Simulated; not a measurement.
Consider the following.

InAs:
```cif
data_AsIn
_chemical_formula_sum 'In1 As1'
_space_group_name_H-M_alt 'P 1'
_space_group_IT_number 1
_cell_length_a 4.30438
_cell_length_b 4.30438
_cell_length_c 4.30438
_cell_angle_alpha 60.000
_cell_angle_beta 60.000
_cell_angle_gamma 60.000
loop_
_space_group_symop_operation_xyz
  'x, y, z'
loop_
_atom_site_label
_atom_site_type_symbol
_atom_site_fract_x
_atom_site_fract_y
_atom_site_fract_z
_atom_site_occupancy
In1 In 0.00000 0.00000 0.00000 1
As1 As 0.75000 0.75000 0.75000 1
```

This is the PBEsol-relaxed structure.

### Question
All from PBEsol (plane waves, PAW), unless another level is named. Estimate the electronic character.

### Answer
no gap, with almost no states at the Fermi level (zero-gap or semimetallic).

### Question
Predict the formation energy from the elements (no fitted shifts).

### Answer
-0.20 eV/atom.

### Question
And the HSE06 gap on the PBEsol cell?

### Answer
0.42 eV (a hybrid on a coarse mesh can open a false gap in a semimetal).

### Question
Next, the gap with spin–orbit coupling?

### Answer
none (metallic).

Space group F-43m (zinc blende). The PBEsol relaxation kept the symmetry of its start; of distortions, only those at the zone centre were tested. The measured gap is 0.44 eV (E0, Γ; static lattice; as given in arXiv:2302.06325), which this level misses. The references are the lowest solids computed at this level, not always the standard phases. Spin–orbit coupling is left out wherever it is not named.

Potentials: the earlier of the program's two PAW sets. The files were generated under PBE; for other functionals the program regenerates the frozen cores, and for LDA and PBEsol the local potential too.
